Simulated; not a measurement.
**AlH2− (singlet): one geometry, many settings at angle H2–Al1–H3 = 67.0°**

Aim: run AlH2− (singlet) at one geometry under a spread of methods and options, and see what each costs and gives.

Method: the settings change from run to run; program: unnamed code, Gaussian basis.

13 further runs of the same task are left out: 7 that didn't finish, 6 set aside as unsound or not needed.

## (1) What is computed

The geometry derives from a PBE0/def2-TZVPD stationary point (not a proven minimum). One angle is set to the value named; bond lengths are kept.

3 atoms, charge -1, spin multiplicity 1.

Atoms are counted from 1 here; the program's logs count them from 0.

Bond lengths: Al1–H2 1.697 Å, Al1–H3 1.697 Å. Angles: H2–Al1–H3 67.0°.

## (2) MP2 on RHF/def2-SVPD

in.yaml reads:

```yaml
crystal:
  periodic: [false, false, false]
  atoms:
    - {symbol: Al, position_ang: [0.000000, -0.098366, 0.000000]}
    - {symbol: H, position_ang: [0.000000, 1.316583, -0.936535]}
    - {symbol: H, position_ang: [0.000000, 1.316583, 0.936534]}
basis:
  gaussian: {orbitals: def2-SVPD}
total_charge: -1
magnetization: {spin_polarized: false}
correlation: {method: mp2, electrons: all}
scf: {lower_state_search: off}
```

Command:

```sh
$ dft run in.yaml --threads 1 --pin off --events-out ev --progress --plain --max-ram 2393MiB
```

The program printed:

```text
Functional definition: HF
  name "HF"
  cite "Fock, Z. Phys. 61, 126 (1930) doi:10.1007/BF01340294"
  parent pbe
  exchange = exact_x
  correlation = 0
these checks for a lower state are left out or cut short: stability, starts, cluster_reference, orbital_swaps, neighbouring_geometries, increment
370 factors; integrals over basis functions are off by at most 1.1e-3 eV
mean field evaluation 1: about -6609.8778 eV, gradient 7.9e0 eV
mean field evaluation 2: about -6609.8787 eV, gradient 7.9e0 eV
mean field evaluation 4: about -6610.3168 eV, gradient 6.1e-1 eV
mean field evaluation 8: about -6610.3220 eV, gradient 7.6e-4 eV
mean field -6610.32198608 eV, -242.9248523514 hartree, gradient 1.7e-6 eV, S^2 0.000000; 0 other end points of the search recorded, 0 dependent functions left out
reference -6610.32198608 eV, -242.9248523514 hartree; 8, 8 occupied and 32, 32 virtual orbitals, 370 factors
second order -2.61035785 eV of doubles, -0.00000000 eV of singles
Total energy: -6612.93234393 eV, -243.0207812330 hartree
Checks for a lower state left out: stability, starts, cluster_reference, orbital_swaps, neighbouring_geometries, increment
```

Wall time 0.09 s (1 thread of Arm Neoverse V2, shared host).

## (3) CCSDT on UHF/6-31G

in.yaml reads:

```yaml
crystal:
  periodic: [false, false, false]
  atoms:
    - {symbol: Al, position_ang: [0.000000, -0.098366, 0.000000]}
    - {symbol: H, position_ang: [0.000000, 1.316583, -0.936535]}
    - {symbol: H, position_ang: [0.000000, 1.316583, 0.936534]}
basis:
  gaussian: {orbitals: 6-31G}
total_charge: -1
magnetization: {spin_polarized: true, initial_magnetization: 0}
correlation: {method: ccsdt, electrons: valence}
accuracy: high
```

Same command.

The program printed:

```text
Functional definition: HF
  name "HF"
  cite "Fock, Z. Phys. 61, 126 (1930) doi:10.1007/BF01340294"
  parent pbe
  exchange = exact_x
  correlation = 0
355 factors; integrals over basis functions are off by at most 3.1e-9 eV
mean field evaluation 1: about -6611.2191 eV, gradient 4.1e0 eV
mean field evaluation 2: about -6611.2204 eV, gradient 4.1e0 eV
mean field evaluation 4: about -6611.4905 eV, gradient 2.5e-1 eV
mean field evaluation 8: about -6611.4920 eV, gradient 3.7e-8 eV
mean field evaluation 16: about -6611.4900 eV, gradient 2.0e-1 eV
mean field evaluation 32: about -6611.2192 eV, gradient 4.1e0 eV
mean field evaluation 64: about -6611.3847 eV, gradient 9.2e-1 eV
mean field evaluation 96: about -6609.8081 eV, gradient 2.1e0 eV
mean field evaluation 128: about -6609.9141 eV, gradient 3.0e-3 eV
mean field -6611.49438403 eV, -242.9679371812 hartree, gradient 6.3e-8 eV, S^2 0.077048; 7 other end points of the search recorded, 0 dependent functions left out
determinant -6611.49438403 eV, -242.9679371812 hartree, with singles and doubles -6613.16929540 eV, -243.0294890387 hartree
determinant -6609.91410924 eV, -242.9098631537 hartree, with singles and doubles -6611.82625759 eV, -242.9801333097 hartree
determinant -6609.04307846 eV, -242.8778533632 hartree, with singles and doubles -6610.50557285 eV, -242.9315990407 hartree
determinant -6611.49200291 eV, -242.9678496769 hartree, with singles and doubles -6613.17424380 eV, -243.0296708893 hartree
determinant -6611.49438403 eV, -242.9679371812 hartree, with singles and doubles -6613.17408202 eV, -243.0296649439 hartree
determinant -6611.49200291 eV, -242.9678496769 hartree, with singles and doubles -6613.17426410 eV, -243.0296716352 hartree
5 core orbitals not correlated: weight in the atoms' cores, before any rotation towards them, 1.000 or more for the frozen orbitals, at most 0.000 for the correlated occupied ones
reference -6611.49200291 eV, -242.9678496769 hartree; 3, 3 occupied and 9, 9 virtual orbitals, 355 factors
second order -1.14610397 eV of doubles, -0.00000000 eV of singles
cycle   1  -1.47420502 eV  change   -3.3e-1 eV  update   6.6e-2
cycle   2  -1.69951161 eV  change   -2.3e-1 eV  update   3.3e-2
cycle   3  -1.71212405 eV  change   -1.3e-2 eV  update   9.1e-3
cycle   4  -1.71372643 eV  change   -1.6e-3 eV  update   2.7e-3
cycle   5  -1.71319667 eV  change    5.3e-4 eV  update   1.1e-3
cycle   6  -1.71293037 eV  change    2.7e-4 eV  update   4.5e-4
cycle   7  -1.71316145 eV  change   -2.3e-4 eV  update   1.7e-4
cycle   8  -1.71302923 eV  change    1.3e-4 eV  update   6.0e-5
cycle   9  -1.71303480 eV  change   -5.6e-6 eV  update   1.6e-5
cycle  10  -1.71304160 eV  change   -6.8e-6 eV  update   4.7e-6
cycle  11  -1.71304316 eV  change   -1.6e-6 eV  update   1.5e-6
cycle  12  -1.71304234 eV  change    8.1e-7 eV  update   4.0e-7
cycle  13  -1.71304230 eV  change    4.2e-8 eV  update   1.3e-7
cycle  14  -1.71304239 eV  change   -9.0e-8 eV  update   4.9e-8
cycle  15  -1.71304238 eV  change    7.0e-9 eV  update   2.2e-8
cycle  16  -1.71304250 eV  change   -1.1e-7 eV  update   6.6e-8
cycle  17  -1.71304256 eV  change   -5.9e-8 eV  update   2.5e-8
cycle  18  -1.71304256 eV  change   -6.1e-9 eV  update   6.0e-9
cycle  19  -1.71304257 eV  change   -1.8e-9 eV  update   2.1e-9
cycle  20  -1.71304257 eV  change  -2.0e-10 eV  update  8.0e-10
cycle  21  -1.71304257 eV  change  -3.4e-10 eV  update  3.1e-10
Total energy: -6613.20504548 eV, -243.0308028300 hartree
```

It took 0.87 s on 1 thread of Arm Neoverse V2, shared host.

From the report: ⟨S²⟩ of the determinant 0.000 (pure singlet: 0.00); correlation -1.7130 eV; T1 0.019; largest double amplitude 0.11.

## (4) CCSDT(Q)/B on RHF/6-31++G**

in.yaml reads:

```yaml
crystal:
  periodic: [false, false, false]
  atoms:
    - {symbol: Al, position_ang: [0.000000, -0.098366, 0.000000]}
    - {symbol: H, position_ang: [0.000000, 1.316583, -0.936535]}
    - {symbol: H, position_ang: [0.000000, 1.316583, 0.936534]}
basis:
  gaussian: {orbitals: "6-31++G**"}
total_charge: -1
magnetization: {spin_polarized: false}
correlation: {method: ccsdt_q_b, electrons: outside_noble_gas}
scf: {lower_state_search: full}
```

Same command.

The program printed:

```text
Functional definition: HF
  name "HF"
  cite "Fock, Z. Phys. 61, 126 (1930) doi:10.1007/BF01340294"
  parent pbe
  exchange = exact_x
  correlation = 0
555 factors; integrals over basis functions are off by at most 2.4e-7 eV
mean field evaluation 1: about -6611.6768 eV, gradient 7.6e0 eV
mean field evaluation 2: about -6611.6797 eV, gradient 7.6e0 eV
mean field evaluation 4: about -6612.1695 eV, gradient 7.0e-1 eV
mean field evaluation 8: about -6612.1784 eV, gradient 1.5e-3 eV
mean field evaluation 16: about -6612.1784 eV, gradient 4.1e-6 eV
mean field -6612.17838902 eV, -242.9930739010 hartree, gradient 4.1e-6 eV, S^2 0.000000; 0 other end points of the search recorded, 0 dependent functions left out; unrestricted orbitals would lower it
5 core orbitals not correlated: weight in the atoms' cores, before any rotation towards them, 1.000 or more for the frozen orbitals, at most 0.000 for the correlated occupied ones
reference -6612.17838902 eV, -242.9930739010 hartree; 3, 3 occupied and 27, 27 virtual orbitals, 555 factors
second order -1.99564413 eV of doubles, -0.00000000 eV of singles
cycle   1  -2.40572635 eV  change   -4.1e-1 eV  update   7.0e-2
cycle   2  -2.67740897 eV  change   -2.7e-1 eV  update   3.4e-2
cycle   3  -2.69087705 eV  change   -1.3e-2 eV  update   1.1e-2
cycle   4  -2.69463399 eV  change   -3.8e-3 eV  update   5.5e-3
cycle   5  -2.69488000 eV  change   -2.5e-4 eV  update   1.9e-3
cycle   6  -2.69422438 eV  change    6.6e-4 eV  update   9.2e-4
cycle   7  -2.69422958 eV  change   -5.2e-6 eV  update   3.3e-4
cycle   8  -2.69435656 eV  change   -1.3e-4 eV  update   1.3e-4
cycle   9  -2.69431481 eV  change    4.2e-5 eV  update   5.2e-5
cycle  10  -2.69428176 eV  change    3.3e-5 eV  update   2.4e-5
cycle  11  -2.69428852 eV  change   -6.8e-6 eV  update   9.6e-6
cycle  12  -2.69429361 eV  change   -5.1e-6 eV  update   4.0e-6
cycle  13  -2.69429641 eV  change   -2.8e-6 eV  update   1.3e-6
cycle  14  -2.69429627 eV  change    1.3e-7 eV  update   5.1e-7
perturbative correction -0.00244499 eV, -0.0000898518 hartree
Total energy: -6614.87513028 eV, -243.0921773145 hartree
```

Wall time 0.88 s (1 thread of Arm Neoverse V2, shared host).

From the report: correlation -2.6967 eV; T1 0.020; largest double amplitude 0.07.

## (5) HF/STO-3G

in.yaml, as its differences from that of step 4:

```diff
@@ -7,6 +7,6 @@
 basis:
-  gaussian: {orbitals: "6-31++G**"}
+  gaussian: {orbitals: STO-3G}
 total_charge: -1
 magnetization: {spin_polarized: false}
-correlation: {method: ccsdt_q_b, electrons: outside_noble_gas}
-scf: {lower_state_search: full}
+hamiltonian: {xc: hf}
+output: {forces: true, orbitals: {seedname: orbitals}}
```

The command is unchanged.

The program printed:

```text
Functional definition: HF
  name "HF"
  cite "Fock, Z. Phys. 61, 126 (1930) doi:10.1007/BF01340294"
  parent pbe
  exchange = exact_x
  correlation = 0
116 factors; integrals over basis functions are off by at most 1.0e-5 eV
mean field evaluation 1: about -6524.1222 eV, gradient 1.3e1 eV
mean field evaluation 2: about -6524.1462 eV, gradient 1.3e1 eV
mean field evaluation 4: about -6525.1081 eV, gradient 3.9e-1 eV
mean field evaluation 8: about -6525.1077 eV, gradient 6.3e-6 eV
mean field -6525.10768998 eV, -239.7932847300 hartree, gradient 2.6e-5 eV, S^2 0.000000; 0 other end points of the search recorded, 0 dependent functions left out
the calculation of the forces begins
reference -6525.10768998 eV, -239.7932847300 hartree; 8, 8 occupied and 3, 3 virtual orbitals, 116 factors
Total energy: -6525.10768998 eV, -239.7932847300 hartree
Atom 0 at     0.000000    -0.098366     0.000000 Å, force    -0.000000     4.519096    -0.000001 eV/Å
Atom 1 at     0.000000     1.316583    -0.936535 Å, force     0.000000    -2.259548    -1.729739 eV/Å
Atom 2 at     0.000000     1.316583     0.936534 Å, force     0.000000    -2.259548     1.729740 eV/Å
Dipole moment:    -0.000000    -0.714869     0.000000 e Å
```

It took 0.06 s on 1 thread of Arm Neoverse V2, shared host.

## (6) CCSDT(Q)/B on RHF/6-31G*

in.yaml, as its differences from that of step 5:

```diff
@@ -7,6 +7,8 @@
 basis:
-  gaussian: {orbitals: STO-3G}
+  gaussian: {orbitals: "6-31G*"}
 total_charge: -1
 magnetization: {spin_polarized: false}
-hamiltonian: {xc: hf}
-output: {forces: true, orbitals: {seedname: orbitals}}
+hamiltonian: {pseudopotentials: {relativity: scalar}}
+correlation: {method: ccsdt_q_b, electrons: valence}
+scf: {lower_state_search: light}
+output: {forces: true}
```

Same command.

The program printed:

```text
Functional definition: HF
  name "HF"
  cite "Fock, Z. Phys. 61, 126 (1930) doi:10.1007/BF01340294"
  parent pbe
  exchange = exact_x
  correlation = 0
390 factors; integrals over basis functions are off by at most 2.1e-7 eV
mean field evaluation 1: about -6622.3444 eV, gradient 6.9e0 eV
mean field evaluation 2: about -6622.3464 eV, gradient 6.9e0 eV
mean field evaluation 4: about -6622.6916 eV, gradient 4.1e-1 eV
mean field evaluation 8: about -6622.6933 eV, gradient 3.9e-4 eV
mean field evaluation 16: about -6622.6933 eV, gradient 2.4e-6 eV
mean field -6622.69331888 eV, -243.3794904462 hartree, gradient 2.4e-6 eV, S^2 0.000000; 0 other end points of the search recorded, 0 dependent functions left out; unrestricted orbitals would lower it
5 core orbitals not correlated: weight in the atoms' cores, before any rotation towards them, 1.000 or more for the frozen orbitals, at most 0.000 for the correlated occupied ones
reference -6622.69331888 eV, -243.3794904462 hartree; 3, 3 occupied and 15, 15 virtual orbitals, 390 factors
second order -1.60500728 eV of doubles, -0.00000000 eV of singles
cycle   1  -2.00107729 eV  change   -4.0e-1 eV  update   7.2e-2
cycle   2  -2.27641320 eV  change   -2.8e-1 eV  update   3.5e-2
cycle   3  -2.29728789 eV  change   -2.1e-2 eV  update   1.1e-2
cycle   4  -2.30040787 eV  change   -3.1e-3 eV  update   4.7e-3
cycle   5  -2.30006757 eV  change    3.4e-4 eV  update   1.4e-3
cycle   6  -2.29949794 eV  change    5.7e-4 eV  update   5.0e-4
cycle   7  -2.29978318 eV  change   -2.9e-4 eV  update   2.3e-4
cycle   8  -2.29978119 eV  change    2.0e-6 eV  update   8.6e-5
cycle   9  -2.29970184 eV  change    7.9e-5 eV  update   2.7e-5
cycle  10  -2.29972730 eV  change   -2.5e-5 eV  update   8.9e-6
cycle  11  -2.29972883 eV  change   -1.5e-6 eV  update   2.9e-6
cycle  12  -2.29972939 eV  change   -5.6e-7 eV  update   1.0e-6
cycle  13  -2.29972866 eV  change    7.3e-7 eV  update   3.4e-7
perturbative correction -0.00173457 eV, -0.0000637441 hartree
the calculation of the forces begins
Total energy: -6624.99478212 eV, -243.4640676600 hartree
Relativity: scalar
Atom 0 at     0.000000    -0.098366     0.000000 Å, force     0.000000     0.639396    -0.000000 eV/Å
Atom 1 at     0.000000     1.316583    -0.936535 Å, force     0.000000    -0.319698    -1.105166 eV/Å
Atom 2 at     0.000000     1.316583     0.936534 Å, force    -0.000000    -0.319698     1.105166 eV/Å
Dipole moment:    -0.000000     0.066267    -0.000000 e Å
```

Wall time 1.1 s (1 thread of Arm Neoverse V2, shared host).

From the report: correlation -2.3015 eV; T1 0.022; largest double amplitude 0.11.

## (7) CCSDT(Q) on UHF/STO-3G

in.yaml reads:

```yaml
crystal:
  periodic: [false, false, false]
  atoms:
    - {symbol: Al, position_ang: [0.000000, -0.098366, 0.000000]}
    - {symbol: H, position_ang: [0.000000, 1.316583, -0.936535]}
    - {symbol: H, position_ang: [0.000000, 1.316583, 0.936534]}
basis:
  gaussian: {orbitals: STO-3G}
total_charge: -1
magnetization: {spin_polarized: true, initial_magnetization: 0}
correlation: {method: ccsdt_q, electrons: all}
```

Same command.

The program printed:

```text
Functional definition: HF
  name "HF"
  cite "Fock, Z. Phys. 61, 126 (1930) doi:10.1007/BF01340294"
  parent pbe
  exchange = exact_x
  correlation = 0
163 factors; integrals over basis functions are off by at most 2.5e-8 eV
mean field evaluation 1: about -6524.1220 eV, gradient 9.3e0 eV
mean field evaluation 2: about -6524.1470 eV, gradient 9.2e0 eV
mean field evaluation 4: about -6525.1084 eV, gradient 2.7e-1 eV
mean field evaluation 8: about -6525.1077 eV, gradient 3.9e-6 eV
mean field evaluation 16: about -6523.6450 eV, gradient 5.3e0 eV
mean field -6525.10771308 eV, -239.7932855789 hartree, gradient 3.0e-7 eV, S^2 0.000000; 2 other end points of the search recorded, 0 dependent functions left out
reference -6525.10771308 eV, -239.7932855789 hartree; 8, 8 occupied and 3, 3 virtual orbitals, 163 factors
second order -1.04062561 eV of doubles, -0.00000000 eV of singles
cycle   1  -1.28924105 eV  change   -2.5e-1 eV  update   5.5e-2
cycle   2  -1.48095473 eV  change   -1.9e-1 eV  update   2.5e-2
cycle   3  -1.47781028 eV  change    3.1e-3 eV  update   4.3e-3
cycle   4  -1.48098532 eV  change   -3.2e-3 eV  update   1.8e-3
cycle   5  -1.48095829 eV  change    2.7e-5 eV  update   4.4e-4
cycle   6  -1.48083894 eV  change    1.2e-4 eV  update   1.4e-4
cycle   7  -1.48083080 eV  change    8.1e-6 eV  update   3.6e-5
cycle   8  -1.48083700 eV  change   -6.2e-6 eV  update   1.1e-5
cycle   9  -1.48083626 eV  change    7.4e-7 eV  update   2.3e-6
cycle  10  -1.48083625 eV  change    1.8e-8 eV  update   5.9e-7
perturbative correction -0.00071438 eV, -0.0000262531 hartree
Total energy: -6526.58926371 eV, -239.8477315602 hartree
```

Run time: 1.8 s. Hardware: 1 thread of Arm Neoverse V2, shared host.

From the report: ⟨S²⟩ of the determinant 0.000 (pure singlet: 0.00); correlation -1.4816 eV; T1 0.008; largest double amplitude 0.11.

## (8) All runs side by side

Where basis and cores are those of an earlier FCI/6-31++G** run (-6614.8760 eV), and the state is the same kind, the miss against it is given.

```tsv
level	correlated	functions	energy (eV)	from FCI (meV)	time
MP2 on RHF/def2-SVPD	all	40	-6612.9323		0.09 s
CCSDT on UHF/6-31G	valence	17	-6613.2050		0.87 s
CCSDT(Q)/B on RHF/6-31++G**	outside noble gas	35	-6614.8751	0.9	0.88 s
HF/STO-3G		11	-6525.1077		0.06 s
CCSDT(Q)/B on RHF/6-31G* (relativity set)	valence	23	-6624.9948		1.1 s
CCSDT(Q) on UHF/STO-3G	all	11	-6526.5893		1.8 s
```

## (9) Summary of results

| quantity | value |
| --- | --- |
| runs | 6 |
| quickest | HF/STO-3G, 0.06 s |
| slowest | CCSDT(Q) on UHF/STO-3G, 1.8 s |

What this shows: Total energies in different bases, with other cores or another treatment of relativity can't be set against each other. CCSDT(Q) on UHF/STO-3G took 30 times as long as HF/STO-3G; the jobs differ in more than the method.
